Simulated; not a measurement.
# SiCl (quartet): correlated methods under varied settings at distance Si1–Cl2 = 1.656 Å

Aim: run SiCl (quartet) at one geometry under a spread of methods and options, and see what each costs and gives.

The runs use an electronic-structure code, Gaussian basis; the settings change from run to run.

17 further runs of the same task are left out: 14 that didn't finish, 3 set aside as unsound or not needed.

## (1) The system

The geometry derives from a PBE0/def2-TZVP stationary point (not a proven minimum). One bond is set to the value named and the two fragments are kept rigid.

2 atoms, charge 0, spin multiplicity 4.

Atoms are counted from 1 here; the program's logs count them from 0.

Bond lengths: Si1–Cl2 1.656 Å.

Geometry (Å):

```xyz
2
charge 0, multiplicity 4
Si    0.0000    0.0000    0.0000
Cl    0.0000    0.0000    1.6560
```

## (2) MP2 on ROHF/def2-mTZVP

The input, in.yaml:

```yaml
crystal:
  periodic: [false, false, false]
  atoms:
    - {symbol: Si, position_ang: [0.000000, 0.000000, 0.000000]}
    - {symbol: Cl, position_ang: [0.000000, 0.000000, 1.656000]}
basis:
  gaussian: {orbitals: def2-mTZVP}
magnetization: {spin_polarized: false, initial_magnetization: 3}
correlation: {method: mp2, electrons: valence}
```

Run with:

```
> dft run in.yaml --threads 1 --pin off --events-out ev --progress --plain --max-ram 2393MiB
```

The program printed:

```text
Functional definition: HF
  name "HF"
  cite "Fock, Z. Phys. 61, 126 (1930) doi:10.1007/BF01340294"
  parent pbe
  exchange = exact_x
  correlation = 0
368 factors; integrals over basis functions are off by at most 1.1e-3 eV
mean field evaluation 1: about -20359.2822 eV, gradient 9.4e0 eV
mean field evaluation 2: about -20359.2849 eV, gradient 9.4e0 eV
mean field evaluation 4: about -20360.5270 eV, gradient 1.2e0 eV
mean field evaluation 8: about -20360.5446 eV, gradient 6.1e-4 eV
mean field -20360.54463974 eV, -748.2362146375 hartree, gradient 2.4e-6 eV, S^2 3.750000; 0 other end points of the search recorded, 0 dependent functions left out
mean field evaluation 16: about -20360.5784 eV, gradient 7.3e-1 eV
10 core orbitals not correlated: weight in the atoms' cores, before any rotation towards them, 1.000 or more for the frozen orbitals, at most 0.000 for the correlated occupied ones
reference -20360.54463974 eV, -748.2362146375 hartree; 7, 4 occupied and 27, 30 virtual orbitals, 368 factors
second order -4.72658925 eV of doubles, -0.02700497 eV of singles
Total energy: -20365.29823396 eV, -748.4109060030 hartree
```

It took 0.6 s on 1 thread of Arm Neoverse N1, shared host.

## (3) NEVPT2(7,6)/6-31G

The input, in.yaml:

```yaml
crystal:
  periodic: [false, false, false]
  atoms:
    - {symbol: Si, position_ang: [0.000000, 0.000000, 0.000000]}
    - {symbol: Cl, position_ang: [0.000000, 0.000000, 1.656000]}
basis:
  gaussian: {orbitals: 6-31G}
magnetization: {spin_polarized: false, initial_magnetization: 3}
correlation: {method: sc_nevpt2, electrons: valence, active_space: {window: {electrons: 7, orbitals: 6}, states: [{multiplicity: 4, weights: [1, 1, 1, 0.5]}, {multiplicity: 6, weights: [1]}]}}
accuracy: high
scf: {lower_state_search: off}
output: {forces: true}
```

Launched as before.

The program printed, shortened:

```text
Functional definition: HF
  name "HF"
  cite "Fock, Z. Phys. 61, 126 (1930) doi:10.1007/BF01340294"
  parent pbe
[...]
511 factors; integrals over basis functions are off by at most 3.1e-9 eV
[...]
mean field -20356.84189506 eV, -748.1001412804 hartree, gradient 6.8e-8 eV, S^2 3.750000; 0 other end points of the search recorded, 0 dependent functions left out
reference -20356.84189506 eV, -748.1001412804 hartree; 17, 14 occupied and 9, 12 virtual orbitals, 511 factors
state -20356.69786110 eV, -748.0948481299 hartree
state -20352.05813114 eV, -747.9243411990 hartree
state -20352.05313592 eV, -747.9241576281 hartree
state -20350.99682548 eV, -747.8853389354 hartree
state -20356.69786110 eV, -748.0948481299 hartree; corrected -20358.17148806 eV, -748.1490029218 hartree
state -20352.05813114 eV, -747.9243411990 hartree; corrected -20353.62531634 eV, -747.9819341926 hartree
state -20352.05313592 eV, -747.9241576281 hartree; corrected -20353.62535436 eV, -747.9819355900 hartree
state -20350.99682548 eV, -747.8853389354 hartree; corrected -20352.65745961 eV, -747.9463661139 hartree
state -20346.51824310 eV, -747.7207540687 hartree
state -20346.51824310 eV, -747.7207540687 hartree; corrected -20347.79505073 eV, -747.7676758834 hartree
[...]
Total energy: -20353.23243095 eV, -747.9674959211 hartree
Atom 0 at     0.000000     0.000000     0.000000 Å, force    -0.000000     0.000000   -28.086722 eV/Å
Atom 1 at     0.000000     0.000000     1.656000 Å, force     0.000000    -0.000000    28.086722 eV/Å
Dipole moment:     0.000000    -0.000000     0.241255 e Å
Checks for a lower state left out: stability, starts, cluster_reference, orbital_swaps, neighbouring_geometries, increment
```

It took 2.4 s on 1 thread of Arm Neoverse N1, shared host.

From the report: 24 determinants; active occupations (of the averaged states) 1.98, 1.66, 1.11, 0.79, 0.79, 0.67.

## (4) MRCISD+Q(relaxed)(9,7)/6-31G

The input, in.yaml:

```yaml
crystal:
  periodic: [false, false, false]
  atoms:
    - {symbol: Si, position_ang: [0.000000, 0.000000, 0.000000]}
    - {symbol: Cl, position_ang: [0.000000, 0.000000, 1.656000]}
basis:
  gaussian: {orbitals: 6-31G}
magnetization: {spin_polarized: false, initial_magnetization: 3}
correlation: {method: fic_mrcisd_q_relaxed, electrons: valence, active_space: {window: {electrons: 9, orbitals: 7}, states: [{multiplicity: 4, weights: [0.5, 1]}], root: 1}}
scf: {lower_state_search: light}
```

Launched as before.

The program printed, shortened:

```text
Functional definition: HF
  name "HF"
  cite "Fock, Z. Phys. 61, 126 (1930) doi:10.1007/BF01340294"
  parent pbe
[...]
500 factors; integrals over basis functions are off by at most 4.4e-8 eV
[...]
mean field -20356.84189504 eV, -748.1001412797 hartree, gradient 5.6e-6 eV, S^2 3.750000; 0 other end points of the search recorded, 0 dependent functions left out
reference -20356.84189504 eV, -748.1001412797 hartree; 17, 14 occupied and 9, 12 virtual orbitals, 500 factors
state -20356.89152425 eV, -748.1019651194 hartree
state -20352.30091954 eV, -747.9332635079 hartree
contracted CI cycle   1: correlation -0.00000000 eV, -0.0000000000 hartree, residual 9.04e0 eV
contracted CI cycle   2: correlation -1.43668273 eV, -0.0527971163 hartree, residual 1.69e0 eV
contracted CI cycle   3: correlation -1.49446557 eV, -0.0549205967 hartree, residual 5.64e-1 eV
[...]
contracted CI cycle   1: correlation 0.00000000 eV, 0.0000000000 hartree, residual 9.27e0 eV
contracted CI cycle   2: correlation -1.50690142 eV, -0.0553776058 hartree, residual 1.68e0 eV
contracted CI cycle   3: correlation -1.57000385 eV, -0.0576965773 hartree, residual 5.71e-1 eV
contracted CI cycle   4: correlation -1.57660114 eV, -0.0579390232 hartree, residual 2.19e-1 eV
contracted CI cycle   5: correlation -1.57769121 eV, -0.0579790824 hartree, residual 6.84e-2 eV
contracted CI cycle   6: correlation -1.57781026 eV, -0.0579834575 hartree, residual 2.60e-2 eV
contracted CI cycle   7: correlation -1.57782785 eV, -0.0579841041 hartree, residual 1.08e-2 eV
contracted CI cycle   8: correlation -1.57783083 eV, -0.0579842134 hartree, residual 4.22e-3 eV
contracted CI cycle   9: correlation -1.57783134 eV, -0.0579842324 hartree, residual 1.55e-3 eV
state -20352.30091954 eV, -747.9332635079 hartree; corrected -20353.93256642 eV, -747.9932254249 hartree
Total energy: -20353.93256642 eV, -747.9932254249 hartree
```

Wall time 3.4 s (1 thread of Arm Neoverse N1, shared host).

From the report: 68 determinants; active occupations (of the averaged states) 2.00, 1.99, 1.98, 1.00, 1.00, 0.67, 0.36.

## (5) CISD/def2-TZVP

The input, in.yaml:

```yaml
crystal:
  periodic: [false, false, false]
  atoms:
    - {symbol: Si, position_ang: [0.000000, 0.000000, 0.000000]}
    - {symbol: Cl, position_ang: [0.000000, 0.000000, 1.656000]}
basis:
  gaussian: {orbitals: def2-TZVP}
magnetization: {spin_polarized: false, initial_magnetization: 3}
correlation: {active_space: {ras: {orbitals: [4, 3, 57], electrons: 11, max_holes: 2, max_particles: 2}, fixed_orbitals: true}}
accuracy: high
scf: {lower_state_search: full}
output: {forces: true}
```

Same command.

The program printed, shortened:

```text
Functional definition: HF
  name "HF"
  cite "Fock, Z. Phys. 61, 126 (1930) doi:10.1007/BF01340294"
  parent pbe
[...]
1015 factors; integrals over basis functions are off by at most 3.8e-9 eV
[...]
mean field -20361.10018547 eV, -748.2566305667 hartree, gradient 5.5e-8 eV, S^2 3.750000; 5 other end points of the search recorded, 0 dependent functions left out
reference -20361.10018547 eV, -748.2566305667 hartree; 17, 14 occupied and 57, 60 virtual orbitals, 1015 factors
state -20367.67677903 eV, -748.4983159222 hartree
[...]
Total energy: -20367.67677903 eV, -748.4983159222 hartree
Atom 0 at     0.000000     0.000000     0.000000 Å, force    -0.000000    -0.000000   -19.453295 eV/Å
Atom 1 at     0.000000     0.000000     1.656000 Å, force     0.000000     0.000000    19.453295 eV/Å
Dipole moment:    -0.000000    -0.000000     0.137293 e Å
```

Wall time 2.5 min (1 thread of Arm Neoverse N1, shared host); peak memory 0.68 GiB.

From the report: 174,316 determinants.

## (6) All runs side by side

```csv
level,correlated,functions,energy (eV),time
MP2 on ROHF/def2-mTZVP,valence,44,-20365.2982,0.6 s
"NEVPT2(7,6)/6-31G (mean of several states)",valence,26,-20353.2324,2.4 s
"MRCISD+Q(relaxed)(9,7)/6-31G (excited root 1 of an average)",valence,26,-20353.9326,3.4 s
CISD/def2-TZVP,outside noble gas,74,-20367.6768,2.5 min
```

## (7) Outcome

| quantity | value |
| --- | --- |
| runs | 4 |
| quickest | MP2 on ROHF/def2-mTZVP, 0.6 s |
| slowest | CISD/def2-TZVP, 2.5 min |

What this shows: Total energies in different bases, with other cores or another treatment of relativity can't be set against each other. CISD/def2-TZVP took 254 times as long as MP2 on ROHF/def2-mTZVP; the jobs differ in more than the method.
